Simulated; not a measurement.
# AlSiH (singlet): one geometry, many settings at scale of all distances = 1.000

What do other methods and options give for AlSiH (singlet) at this geometry, and how long do they take?

Program: an electronic-structure code, Gaussian basis. Level of theory: the settings change from run to run. These are calculated values, not measurements.

19 further runs of the same task are left out: 2 for a known fault of the program, 14 that didn't finish, 3 set aside as unsound or not needed.

## (1) The geometry

The geometry derives from a PBE0/def2-TZVP stationary point (not a proven minimum). All distances are scaled together.

3 atoms, charge 0, spin multiplicity 1.

Atoms are counted from 1 here; the program's logs count them from 0.

Bond lengths: Si1–Al2 2.354 Å, Al2–H3 1.595 Å. Angles: Si1–Al2–H3 180.0°.

## (2) CCSD/6-31++G**

File in.yaml:

```yaml
crystal:
  periodic: [false, false, false]
  atoms:
    - {symbol: Si, position_ang: [0.000000, 0.000000, 2.100805]}
    - {symbol: Al, position_ang: [0.000000, 0.000000, -0.252999]}
    - {symbol: H, position_ang: [0.000000, 0.000000, -1.847805]}
basis:
  gaussian: {orbitals: "6-31++G**"}
magnetization: {spin_polarized: false}
hamiltonian: {xc: {name: PBE0}}
correlation: {method: ccsd, electrons: valence}
accuracy: high
output: {forces: true}
```

On the command line:

```sh
> dft run in.yaml --threads 1 --pin off --events-out ev --progress --plain --max-ram 2393MiB
```

Log, cut to the lines that bear on the results:

```text
Functional definition: PBE0
  name "PBE0"
  cite "Adamo & Barone, J. Chem. Phys. 110, 6158 (1999) doi:10.1063/1.478522"
  cite "Perdew, Burke & Ernzerhof, Phys. Rev. Lett. 77, 3865 (1996) doi:10.1103/PhysRevLett.77.3865"
  parent pbe
[...]
842 factors; integrals over basis functions are off by at most 3.9e-9 eV
[...]
mean field -14479.73817091 eV, -532.1205630617 hartree, gradient 7.6e-8 eV, S^2 0.000000; 2 other end points of the search recorded, 0 dependent functions left out; unrestricted orbitals would lower it
unrestricted determinant -14457.50829159 eV, -531.3036300648 hartree, S^2 1.0092
10 core orbitals not correlated: weight in the atoms' cores, before any rotation towards them, 1.000 or more for the frozen orbitals, at most 0.000 for the correlated occupied ones
reference -14456.43324227 eV, -531.2641227310 hartree; 4, 4 occupied and 38, 38 virtual orbitals, 842 factors
second order -3.53692394 eV of doubles, -0.12671769 eV of singles
cycle   1  -4.07920176 eV  change   -4.2e-1 eV  update   8.5e-2
[...]
cycle  33  -4.37479183 eV  change   1.5e-10 eV  update  7.2e-10
[...]
Total energy: -14460.80803410 eV, -531.4248933655 hartree
Atom 0 at     0.000000     0.000000     2.100805 Å, force    -0.000000    -0.000000     0.123636 eV/Å
Atom 1 at     0.000000     0.000000    -0.252999 Å, force     0.000000     0.000000    -0.220061 eV/Å
Atom 2 at     0.000000     0.000000    -1.847805 Å, force    -0.000000    -0.000000     0.096425 eV/Å
Dipole moment:    -0.000000    -0.000000    -0.240305 e Å
```

Wall time 8 s (1 thread of Arm Neoverse V2, shared host).

From the report: correlation -4.3748 eV; T1 0.011; largest double amplitude 0.11. The orbitals are Kohn-Sham ones, so correlation energy and T1 don't compare with those on Hartree-Fock orbitals.

## (3) NEVPT2(8,5)/def2-mTZVP

File in.yaml:

```yaml
crystal:
  periodic: [false, false, false]
  atoms:
    - {symbol: Si, position_ang: [0.000000, 0.000000, 2.100805]}
    - {symbol: Al, position_ang: [0.000000, 0.000000, -0.252999]}
    - {symbol: H, position_ang: [0.000000, 0.000000, -1.847805]}
basis:
  gaussian: {orbitals: def2-mTZVP}
correlation: {method: sc_nevpt2, electrons: valence, active_space: {window: {electrons: 8, orbitals: 5}}}
output: {forces: true}
```

The command is unchanged.

Log, cut to the lines that bear on the results:

```text
Functional definition: HF
  name "HF"
  cite "Fock, Z. Phys. 61, 126 (1930) doi:10.1007/BF01340294"
  parent pbe
[...]
410 factors; integrals over basis functions are off by at most 8.7e-4 eV
[...]
mean field -14457.42182529 eV, -531.3004524869 hartree, gradient 3.0e-6 eV, S^2 0.000000; 4 other end points of the search recorded, 0 dependent functions left out; unrestricted orbitals would lower it
reference -14457.42182529 eV, -531.3004524869 hartree; 14, 14 occupied and 33, 33 virtual orbitals, 410 factors
state -14457.91603604 eV, -531.3186143969 hartree
state -14457.91603604 eV, -531.3186143969 hartree; corrected -14460.15752476 eV, -531.4009875880 hartree
state -14457.76864832 eV, -531.3131979982 hartree
state -14457.76864832 eV, -531.3131979982 hartree; corrected -14460.15547827 eV, -531.4009123809 hartree
state -14457.91603604 eV, -531.3186143969 hartree; corrected -14460.15752476 eV, -531.4009875880 hartree
[...]
WARN: the results are in doubt because the forces break the atoms' symmetry
Total energy: -14460.15752476 eV, -531.4009875880 hartree
Atom 0 at     0.000000     0.000000     2.100805 Å, force    -0.092284    -0.000001     0.201156 eV/Å
Atom 1 at     0.000000     0.000000    -0.252999 Å, force     0.228488     0.000003    -0.338836 eV/Å
Atom 2 at     0.000000     0.000000    -1.847805 Å, force    -0.136204    -0.000002     0.137680 eV/Å
Dipole moment:    -0.059802    -0.000001    -0.216873 e Å
In doubt: the forces break the atoms' symmetry
```

It took 1.8 s on 1 thread of Arm Neoverse V2, shared host.

From the report: 25 determinants; active occupations 2.00, 2.00, 2.00, 1.90, 0.10. The program marks this result as in doubt; its last lines say why.

## (4) BCCD/6-31++G**

File in.yaml:

```yaml
crystal:
  periodic: [false, false, false]
  atoms:
    - {symbol: Si, position_ang: [0.000000, 0.000000, 2.100805]}
    - {symbol: Al, position_ang: [0.000000, 0.000000, -0.252999]}
    - {symbol: H, position_ang: [0.000000, 0.000000, -1.847805]}
basis:
  gaussian: {orbitals: "6-31++G**"}
magnetization: {spin_polarized: false}
hamiltonian: {xc: {name: PBE0}}
correlation: {method: bccd, electrons: outside_noble_gas, diis_vectors: 2}
output: {forces: true}
```

Launched as before.

Log, cut to the lines that bear on the results:

```text
Functional definition: PBE0
  name "PBE0"
  cite "Adamo & Barone, J. Chem. Phys. 110, 6158 (1999) doi:10.1063/1.478522"
  cite "Perdew, Burke & Ernzerhof, Phys. Rev. Lett. 77, 3865 (1996) doi:10.1103/PhysRevLett.77.3865"
  parent pbe
[...]
427 factors; integrals over basis functions are off by at most 1.4e-3 eV
[...]
mean field -14479.73815900 eV, -532.1205626241 hartree, gradient 6.1e-6 eV, S^2 0.000000; 2 other end points of the search recorded, 0 dependent functions left out; unrestricted orbitals would lower it
[...]
unrestricted determinant -14457.50827638 eV, -531.3036295060 hartree, S^2 1.0092
10 core orbitals not correlated: weight in the atoms' cores, before any rotation towards them, 1.000 or more for the frozen orbitals, at most 0.000 for the correlated occupied ones
reference -14456.43324915 eV, -531.2641229838 hartree; 4, 4 occupied and 38, 38 virtual orbitals, 427 factors
second order -3.53687460 eV of doubles, -0.12671656 eV of singles
cycle   1  -4.07719168 eV  change   -4.2e-1 eV  update   8.8e-2
[...]
cycle  28  -4.37721142 eV  change   -3.4e-7 eV  update   2.0e-6
[...]
Total energy: -14460.81046057 eV, -531.4249825364 hartree
Atom 0 at     0.000000     0.000000     2.100805 Å, force    -0.000000    -0.000000     0.120867 eV/Å
Atom 1 at     0.000000     0.000000    -0.252999 Å, force    -0.000000    -0.000000    -0.216708 eV/Å
Atom 2 at     0.000000     0.000000    -1.847805 Å, force    -0.000000    -0.000000     0.095841 eV/Å
Dipole moment:     0.000000     0.000000    -0.239064 e Å
```

It took 3.2 s on 1 thread of Arm Neoverse V2, shared host.

From the report: correlation -4.3772 eV; largest double amplitude 0.11.

## (5) BCCD on UHF/STO-3G

File in.yaml:

```yaml
crystal:
  periodic: [false, false, false]
  atoms:
    - {symbol: Si, position_ang: [0.000000, 0.000000, 2.100805]}
    - {symbol: Al, position_ang: [0.000000, 0.000000, -0.252999]}
    - {symbol: H, position_ang: [0.000000, 0.000000, -1.847805]}
basis:
  gaussian: {orbitals: STO-3G}
magnetization: {spin_polarized: true, initial_magnetization: 0}
correlation: {method: bccd, electrons: outside_noble_gas, diis_vectors: 4}
```

Same command.

Log, cut to the lines that bear on the results:

```text
Functional definition: HF
  name "HF"
  cite "Fock, Z. Phys. 61, 126 (1930) doi:10.1007/BF01340294"
  parent pbe
[...]
197 factors; integrals over basis functions are off by at most 4.7e-5 eV
[...]
mean field -14285.82569447 eV, -524.9944109913 hartree, gradient 2.3e-6 eV, S^2 1.000009; 18 other end points of the search recorded, 0 dependent functions left out
determinant -14285.82569447 eV, -524.9944109913 hartree, with singles and doubles -14287.93957426 eV, -525.0720946406 hartree
determinant -14284.74758151 eV, -524.9547910707 hartree, with singles and doubles -14287.29906949 eV, -525.0485565247 hartree
determinant -14284.70717247 eV, -524.9533060660 hartree, with singles and doubles -14287.30081620 eV, -525.0486207150 hartree
determinant -14284.70667264 eV, -524.9532876974 hartree, with singles and doubles -14287.29886783 eV, -525.0485491138 hartree
determinant -14282.96608328 eV, -524.8893222186 hartree, with singles and doubles -14284.95133018 eV, -524.9622786963 hartree
determinant -14282.50550897 eV, -524.8723964246 hartree, with singles and doubles -14284.34954968 eV, -524.9401636708 hartree
10 core orbitals not correlated: weight in the atoms' cores, before any rotation towards them, 0.999 or more for the frozen orbitals, at most 0.000 for the correlated occupied ones
reference -14285.82569447 eV, -524.9944109913 hartree; 4, 4 occupied and 5, 5 virtual orbitals, 197 factors
second order -1.29620312 eV of doubles, -0.00000000 eV of singles
cycle   1  -2.09784856 eV  change    1.6e-2 eV  update   3.8e-2
[...]
cycle  20  -2.18650061 eV  change   -1.1e-6 eV  update   5.2e-7
WARN: the results are in doubt because among natural orbitals full CI differs from the method by +0.539 eV
Total energy: -14288.01219508 eV, -525.0747634067 hartree
In doubt: among natural orbitals full CI differs from the method by +0.539 eV
```

It took 1.3 s on 1 thread of Arm Neoverse V2, shared host.

From the report: ⟨S²⟩ of the determinant 1.000 (pure singlet: 0.00); correlation -2.1865 eV; largest double amplitude 0.40. The determinant is far from a pure spin state, so its energy mixes those of several spin states (harmless only where they are near-degenerate, as at dissociation). Mind the lines of doubt at the end of the log.

## (6) CCSD(T) on RHF/cc-pVDZ

File in.yaml:

```yaml
crystal:
  periodic: [false, false, false]
  atoms:
    - {symbol: Si, position_ang: [0.000000, 0.000000, 2.100805]}
    - {symbol: Al, position_ang: [0.000000, 0.000000, -0.252999]}
    - {symbol: H, position_ang: [0.000000, 0.000000, -1.847805]}
basis:
  gaussian: {orbitals: cc-pVDZ}
magnetization: {spin_polarized: false}
correlation: {method: ccsd_t, electrons: outside_noble_gas, diis_vectors: 12}
```

Same command.

Log, cut to the lines that bear on the results:

```text
Functional definition: HF
  name "HF"
  cite "Fock, Z. Phys. 61, 126 (1930) doi:10.1007/BF01340294"
  parent pbe
[...]
409 factors; integrals over basis functions are off by at most 1.0e-3 eV
[...]
mean field -14457.57960764 eV, -531.3062508812 hartree, gradient 1.5e-6 eV, S^2 0.000000; 6 other end points of the search recorded, 0 dependent functions left out; unrestricted orbitals would lower it
determinant -14457.57960764 eV, -531.3062508812 hartree, with singles and doubles -14462.06757750 eV, -531.4711807316 hartree
determinant -14453.19523791 eV, -531.1451282655 hartree, with singles and doubles -14458.20345972 eV, -531.3291770225 hartree
10 core orbitals not correlated: weight in the atoms' cores, before any rotation towards them, 1.000 or more for the frozen orbitals, at most 0.000 for the correlated occupied ones
reference -14457.57960764 eV, -531.3062508812 hartree; 4, 4 occupied and 27, 27 virtual orbitals, 409 factors
second order -3.51564529 eV of doubles, -0.00000000 eV of singles
cycle   1  -4.48855036 eV  change   -5.8e-4 eV  update   4.0e-3
[...]
cycle   9  -4.49122111 eV  change    3.2e-6 eV  update   3.0e-6
perturbative correction -0.20846869 eV, -0.0076610830 hartree
Total energy: -14462.27929744 eV, -531.4789612959 hartree
```

It took 0.84 s on 1 thread of Arm Neoverse V2, shared host.

From the report: correlation -4.6997 eV; T1 0.023; largest double amplitude 0.14.

## (7) MP2 on RHF/def2-mTZVP

in.yaml: that of step 6 with these lines changed.

```diff
@@ -7,4 +7,6 @@
 basis:
-  gaussian: {orbitals: cc-pVDZ}
+  gaussian: {orbitals: def2-mTZVP}
 magnetization: {spin_polarized: false}
-correlation: {method: ccsd_t, electrons: outside_noble_gas, diis_vectors: 12}
+correlation: {method: mp2, electrons: all}
+accuracy: high
+output: {forces: true}
```

Launched as before.

Log, cut to the lines that bear on the results:

```text
Functional definition: HF
  name "HF"
  cite "Fock, Z. Phys. 61, 126 (1930) doi:10.1007/BF01340294"
  parent pbe
[...]
752 factors; integrals over basis functions are off by at most 3.3e-9 eV
[...]
mean field -14457.42182029 eV, -531.3004523033 hartree, gradient 2.6e-8 eV, S^2 0.000000; 4 other end points of the search recorded, 0 dependent functions left out; unrestricted orbitals would lower it
reference -14457.42182029 eV, -531.3004523033 hartree; 14, 14 occupied and 33, 33 virtual orbitals, 752 factors
second order -5.93151448 eV of doubles, -0.00000000 eV of singles
[...]
Total energy: -14463.35333477 eV, -531.5184314398 hartree
Atom 0 at     0.000000     0.000000     2.100805 Å, force     0.000000     0.000000     0.124304 eV/Å
Atom 1 at     0.000000     0.000000    -0.252999 Å, force    -0.000000    -0.000000    -0.138761 eV/Å
Atom 2 at     0.000000     0.000000    -1.847805 Å, force     0.000000     0.000000     0.014458 eV/Å
Dipole moment:     0.000000     0.000000    -0.259418 e Å
```

It took 1.1 s on 1 thread of Arm Neoverse V2, shared host.

## (8) CCSD(T) on RHF/6-31G*

in.yaml: that of step 7 with these lines changed.

```diff
@@ -7,6 +7,5 @@
 basis:
-  gaussian: {orbitals: def2-mTZVP}
+  gaussian: {orbitals: "6-31G*"}
 magnetization: {spin_polarized: false}
-correlation: {method: mp2, electrons: all}
-accuracy: high
-output: {forces: true}
+hamiltonian: {pseudopotentials: {relativity: scalar}}
+correlation: {method: ccsd_t, electrons: outside_noble_gas}
```

The command is unchanged.

Log, cut to the lines that bear on the results:

```text
Functional definition: HF
  name "HF"
  cite "Fock, Z. Phys. 61, 126 (1930) doi:10.1007/BF01340294"
  parent pbe
[...]
362 factors; integrals over basis functions are off by at most 1.2e-3 eV
[...]
mean field -14482.23416263 eV, -532.2122890658 hartree, gradient 2.1e-6 eV, S^2 0.000000; 7 other end points of the search recorded, 0 dependent functions left out; unrestricted orbitals would lower it
determinant -14482.23416263 eV, -532.2122890658 hartree, with singles and doubles -14486.26298658 eV, -532.3603456153 hartree
determinant -14477.84026606 eV, -532.0508163450 hartree, with singles and doubles -14482.37521245 eV, -532.2174725510 hartree
10 core orbitals not correlated: weight in the atoms' cores, before any rotation towards them, 1.000 or more for the frozen orbitals, at most 0.000 for the correlated occupied ones
reference -14482.23416263 eV, -532.2122890658 hartree; 4, 4 occupied and 26, 26 virtual orbitals, 362 factors
second order -3.13019060 eV of doubles, -0.00000000 eV of singles
cycle   1  -4.02913522 eV  change   -3.1e-4 eV  update   3.7e-3
[...]
cycle   9  -4.03124245 eV  change    5.6e-6 eV  update   3.7e-6
perturbative correction -0.19194477 eV, -0.0070538403 hartree
Total energy: -14486.45734985 eV, -532.3674883335 hartree
Relativity: scalar
```

Wall time 0.72 s (1 thread of Arm Neoverse V2, shared host).

From the report: correlation -4.2232 eV; T1 0.027; largest double amplitude 0.15.

## (9) BCCD(T) on RHF/cc-pVDZ

File in.yaml:

```yaml
crystal:
  periodic: [false, false, false]
  atoms:
    - {symbol: Si, position_ang: [0.000000, 0.000000, 2.100805]}
    - {symbol: Al, position_ang: [0.000000, 0.000000, -0.252999]}
    - {symbol: H, position_ang: [0.000000, 0.000000, -1.847805]}
basis:
  gaussian: {orbitals: cc-pVDZ, fitting: {mean_field: def2-universal-jkfit}}
magnetization: {spin_polarized: false}
correlation: {method: bccd_t, electrons: outside_noble_gas}
output: {forces: true}
```

Launched as before.

Log, cut to the lines that bear on the results:

```text
Functional definition: HF
  name "HF"
  cite "Fock, Z. Phys. 61, 126 (1930) doi:10.1007/BF01340294"
  parent pbe
[...]
274 factors; integrals over basis functions are off by at most 3.8e-1 eV
[...]
mean field -14457.58029521 eV, -531.3062761489 hartree, gradient 7.4e-7 eV, S^2 0.000000; 6 other end points of the search recorded, 0 dependent functions left out; unrestricted orbitals would lower it
determinant -14457.58029521 eV, -531.3062761489 hartree, with singles and doubles -14462.06712408 eV, -531.4711640688 hartree
determinant -14453.19458128 eV, -531.1451041349 hartree, with singles and doubles -14458.20306681 eV, -531.3291625833 hartree
10 core orbitals not correlated: weight in the atoms' cores, before any rotation towards them, 1.000 or more for the frozen orbitals, at most 0.000 for the correlated occupied ones
reference -14457.58029521 eV, -531.3062761489 hartree; 4, 4 occupied and 27, 27 virtual orbitals, 274 factors
second order -3.51120686 eV of doubles, -0.00000000 eV of singles
cycle   1  -4.47756010 eV  change    9.3e-3 eV  update   1.3e-2
[...]
cycle  12  -4.47891599 eV  change    1.1e-6 eV  update   1.5e-6
perturbative correction -0.21791323 eV, -0.0080081634 hartree
[...]
Total energy: -14462.27712443 eV, -531.4788814392 hartree
Atom 0 at     0.000000     0.000000     2.100805 Å, force     0.000000     0.000000     0.476487 eV/Å
Atom 1 at     0.000000     0.000000    -0.252999 Å, force    -0.000000    -0.000000    -0.416987 eV/Å
Atom 2 at     0.000000     0.000000    -1.847805 Å, force    -0.000000     0.000000    -0.059501 eV/Å
Dipole moment:    -0.000000    -0.000000    -0.218001 e Å
```

Wall time 0.96 s (1 thread of Arm Neoverse V2, shared host).

From the report: correlation -4.6968 eV; largest double amplitude 0.14.

## (10) CASSCF(2,7)/cc-pVDZ

File in.yaml:

```yaml
crystal:
  periodic: [false, false, false]
  atoms:
    - {symbol: Si, position_ang: [0.000000, 0.000000, 2.100805]}
    - {symbol: Al, position_ang: [0.000000, 0.000000, -0.252999]}
    - {symbol: H, position_ang: [0.000000, 0.000000, -1.847805]}
basis:
  gaussian: {orbitals: cc-pVDZ}
correlation: {active_space: {window: {electrons: 2, orbitals: 7}}}
output: {forces: true}
```

The command is unchanged.

Log, cut to the lines that bear on the results:

```text
Functional definition: HF
  name "HF"
  cite "Fock, Z. Phys. 61, 126 (1930) doi:10.1007/BF01340294"
  parent pbe
[...]
409 factors; integrals over basis functions are off by at most 1.0e-3 eV
[...]
mean field -14457.57960764 eV, -531.3062508812 hartree, gradient 1.5e-6 eV, S^2 0.000000; 6 other end points of the search recorded, 0 dependent functions left out
reference -14457.57960764 eV, -531.3062508812 hartree; 14, 14 occupied and 27, 27 virtual orbitals, 409 factors
state -14458.40176999 eV, -531.3364647903 hartree
the orbitals are reached from a further start. From the first start the search ends at -14458.32306993 eV, -531.3335726167 hartree
[...]
Total energy: -14458.40176999 eV, -531.3364647903 hartree
Atom 0 at     0.000000     0.000000     2.100805 Å, force     0.000000    -0.000000    -0.128423 eV/Å
Atom 1 at     0.000000     0.000000    -0.252999 Å, force     0.000000     0.000000    -0.012357 eV/Å
Atom 2 at     0.000000     0.000000    -1.847805 Å, force    -0.000000    -0.000000     0.140780 eV/Å
Dipole moment:     0.000000    -0.000000    -0.364138 e Å
```

Wall time 5 s (1 thread of Arm Neoverse V2, shared host).

From the report: 49 determinants; active occupations 1.92, 0.05, 0.01, 0.01, 0.00, 0.00, 0.00.

## (11) The runs in one table

 † marks a result that the program doubts.

| level | correlated | functions | energy (eV) | time |
| --- | --- | --- | --- | --- |
| CCSD/6-31++G** (on PBE0 orbitals) | valence | 52 | -14460.8080 | 8 s |
| NEVPT2(8,5)/def2-mTZVP † | valence | 47 | -14460.1575 | 1.8 s |
| BCCD/6-31++G** (on PBE0 orbitals) | outside noble gas | 52 | -14460.8105 | 3.2 s |
| BCCD on UHF/STO-3G † | outside noble gas | 19 | -14288.0122 | 1.3 s |
| CCSD(T) on RHF/cc-pVDZ | outside noble gas | 41 | -14462.2793 | 0.84 s |
| MP2 on RHF/def2-mTZVP | all | 47 | -14463.3533 | 1.1 s |
| CCSD(T) on RHF/6-31G* (relativity set) | outside noble gas | 40 | -14486.4573 | 0.72 s |
| BCCD(T) on RHF/cc-pVDZ | outside noble gas | 41 | -14462.2771 | 0.96 s |
| CASSCF(2,7)/cc-pVDZ |  | 41 | -14458.4018 | 5 s |

## (12) Results

| quantity | value |
| --- | --- |
| runs | 9 |
| quickest | CCSD(T) on RHF/6-31G* (relativity set), 0.72 s |
| slowest | CCSD/6-31++G** (on PBE0 orbitals), 8 s |

**Reading.** Total energies in different bases, with other cores or another treatment of relativity can't be set against each other. CCSD/6-31++G** (on PBE0 orbitals) took 11 times as long as CCSD(T) on RHF/6-31G* (relativity set); the jobs differ in more than the method.
